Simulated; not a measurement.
# AlSiH (triplet): trial inputs and their diagnosis at distance Al2–H3 = 3.011 Å

2 inputs are run for AlSiH (triplet) as typed; the log has to tell whether the result can be used and what must change.

Method: the settings change from run to run; program: unnamed code, Gaussian basis.

### Step 1. The system

The geometry derives from a PBE0/def2-TZVP stationary point (not a proven minimum). One bond is set to the value named and the two fragments are kept rigid.

3 atoms, charge 0, spin multiplicity 3.

Atoms are counted from 1 here; the program's logs count them from 0.

Bond lengths: Si1–Al2 2.333 Å.

### Step 2. Input 1

Contents of in.yaml:

```yaml
crystal:
  periodic: [false, false, false]
  atoms:
    - {symbol: Si, position_ang: [0.000000, 0.000000, -2.559311]}
    - {symbol: Al, position_ang: [0.000000, 0.000000, -0.225844]}
    - {symbol: H, position_ang: [0.000000, 0.000000, 2.785156]}
basis:
  gaussian: {orbitals: def2-SVPD, fitting: {mean_field: def2-universal-jkfit}}
magnetization: {spin_polarized: false, initial_magnetization: 2}
correlation: {active_space: {ras: {orbitals: [3, 2, 41], electrons: 9, max_holes: 2, max_particles: 2}, fixed_orbitals: true}}
scf: {lower_state_search: off}
```

Command:

```
> dft run in.yaml --threads 1 --pin off --events-out ev --progress --plain --max-ram 2393MiB
```

What it wrote:

```text
Functional definition: HF
  name "HF"
  cite "Fock, Z. Phys. 61, 126 (1930) doi:10.1007/BF01340294"
  parent pbe
  exchange = exact_x
  correlation = 0
these checks for a lower state are left out or cut short: stability, starts, cluster_reference, orbital_swaps, neighbouring_geometries, increment
274 factors; integrals over basis functions are off by at most 5.7e-1 eV
mean field evaluation 1: about -14449.0495 eV, gradient 1.1e1 eV
mean field evaluation 2: about -14450.1903 eV, gradient 6.8e0 eV
mean field evaluation 4: about -14450.5476 eV, gradient 7.5e-1 eV
mean field evaluation 8: about -14450.5577 eV, gradient 9.7e-7 eV
mean field -14450.55770738 eV, -531.0482008063 hartree, gradient 9.7e-7 eV, S^2 2.000000; 0 other end points of the search recorded, 0 dependent functions left out
reference -14450.55770738 eV, -531.0482008063 hartree; 15, 13 occupied and 41, 43 virtual orbitals, 274 factors
Error: 9 electrons in 46 orbitals form no window around the highest filled level of the reference
```

It took 0.18 s on 1 thread of Arm Neoverse V1, shared host.

**Diagnosis.** The run stopped with an error. The electron count of the restricted space is wrong. Cure: count the correlated electrons again.

### Step 3. Input 2

Contents of in.yaml:

```yaml
crystal:
  periodic: [false, false, false]
  atoms:
    - {symbol: Si, position_ang: [0.000000, 0.000000, -2.559311]}
    - {symbol: Al, position_ang: [0.000000, 0.000000, -0.225844]}
    - {symbol: H, position_ang: [0.000000, 0.000000, 2.785156]}
basis:
  gaussian: {orbitals: 6-31G}
magnetization: {spin_polarized: false, initial_magnetization: 2}
correlation: {method: sc_nevpt2, electrons: valence, active_space: {window: {electrons: 4, orbitals: 4}, states: [{multiplicity: 3, weights: [1, 1]}], root: 5}}
```

The command is unchanged.

What it wrote:

```text
Error: the active space averages no state 5, counted from zero
```

It took 0.03 s on 1 thread of Arm Neoverse V1, shared host.

**Diagnosis.** The run was refused. The root asked for lies beyond the states averaged. To mend it, average more states or name a lower root.

### Step 4. How the runs ended

| input | level | ended | cause | time |
| --- | --- | --- | --- | --- |
| 1 | CISD/def2-SVPD | stopped by an error | the electron count of the restricted space is wrong | 0.18 s |
| 2 | NEVPT2(4,4)/6-31G | refused | the root asked for lies beyond the states averaged | 0.03 s |

1 stopped by an error, 1 refused.
